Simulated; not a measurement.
## Property card for Mo

Mo:
```xyz
1
Lattice="-1.5651 1.5651 1.5651 1.5651 -1.5651 1.5651 1.5651 1.5651 -1.5651" Properties=species:S:1:pos:R:3 pbc="T T T"
Mo     0.0000     0.0000     0.0000
```

Space group Im-3m (No. 229), bcc (W type); conventional cell a = b = c = 3.1302 Å, α = β = γ = 90.00°.

Method: plane-wave PAW PBE+D3(BJ). Geometry: relaxed at this level of theory. Other levels are named where they apply.

### Cell and energy

Volume per atom: 15.34 Å³
Density: 10.39 g/cm³

### Electronic structure

* **Electronic character**: metallic (no gap)
* **Density of states at the Fermi level**: 0.60 states/eV per atom (mean over ±0.08 eV)

### Mechanics

- Bulk modulus (Birch–Murnaghan fit): 277 GPa
- Pressure derivative B′: 4.3
- Elastic constants (relaxed ions, GPa): C11 = 492, C12 = 169, C44 = 111
- Mechanical stability: stable (all eigenvalues of C positive)
- Hill bulk and shear moduli: 277 and 129 GPa
- Young's modulus: 335 GPa
- Poisson's ratio: 0.30
- Debye temperature from the elastic constants: 472 K

Measured values beside these (the calculation is for a static lattice, so differences also hold thermal and zero-point effects unless the basis says static lattice):

```tsv
quantity	measured	PBE+D3(BJ)	basis and source
a (Å)	3.141	3.130	static lattice; 0 K; static lattice: zero-point anharmonic expansion removed; as given in Daniel Mejia-Rodriguez, S. B. Trickey, Physical review. B. (2018), arXiv:1807.09216
B₀ (GPa)	265	277	static lattice; 0 K; zero-point energy and finite temperature contributions removed; as given in Vázquez-Parga, Fernández-Martínez, Viñes, J. Chem. Theory Comput. (2023), doi:10.1021/acs.jctc.3c00612
C11 (GPa)	478	492	0 K or low temperature; 0 K; as given in X. Gong, A. Dal Corso, The Journal of Chemical Physics (2024), arXiv:2406.16634
C12 (GPa)	160	169	0 K or low temperature; 0 K; as given in X. Gong, A. Dal Corso, The Journal of Chemical Physics (2024), arXiv:2406.16634
C44 (GPa)	112	111	0 K or low temperature; 0 K; as given in X. Gong, A. Dal Corso, The Journal of Chemical Physics (2024), arXiv:2406.16634
```

Symmetry was held in the PBE+D3(BJ) relaxation. No spin polarisation was allowed. The pairwise dispersion correction was not fitted to metals. As this level gives no gap, shear constants depend on the k-mesh and smearing (Fermi–Dirac, 0.1 eV here). Scalar-relativistic: spin–orbit coupling is off unless named, which matters more the heavier the elements.

Potentials: the later of the program's two PAW sets.
